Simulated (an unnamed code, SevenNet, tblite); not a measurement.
How well does each level of theory give the lattice constant a of zinc-blende ZnS?

Reference value: 5.41 Å (measured, room temperature, no zero-point or thermal correction; as tabulated in Albrecht et al. (1997), arXiv:cond-mat/9706128).

Problem. Put these levels in order of the lattice constant a that they give for zinc-blende ZnS, smallest first: GFN1-xTB (tblite), PBE-D3(BJ) (unnamed code), SevenNet-l3i5.

Solution. PBE-D3(BJ) (5.375 Å), SevenNet-l3i5 (5.450 Å), GFN1-xTB (5.640 Å)

Differences against the reference: GFN1-xTB +4.25 %, SevenNet-l3i5 +0.74 %, PBE-D3(BJ) -0.65 %.

The measured value isn't corrected to a static lattice, so vibrations enter the comparison. A static lattice is as a rule a little smaller than the measured one.  GFN1-xTB: the method was fitted mainly to molecules. GFN1-xTB: the gap of the solid is closed in this run. GFN1-xTB: the run uses a supercell at the zone centre in place of a k mesh. The unnamed code's density-functional and Hartree–Fock values are scalar-relativistic unless marked +SOC, with PAW data made under PBE.

Machine-learned potentials (SevenNet-l3i5) are trained on DFT data: a solid inside that data is no test of them.

Differences are worked out from the printed values.
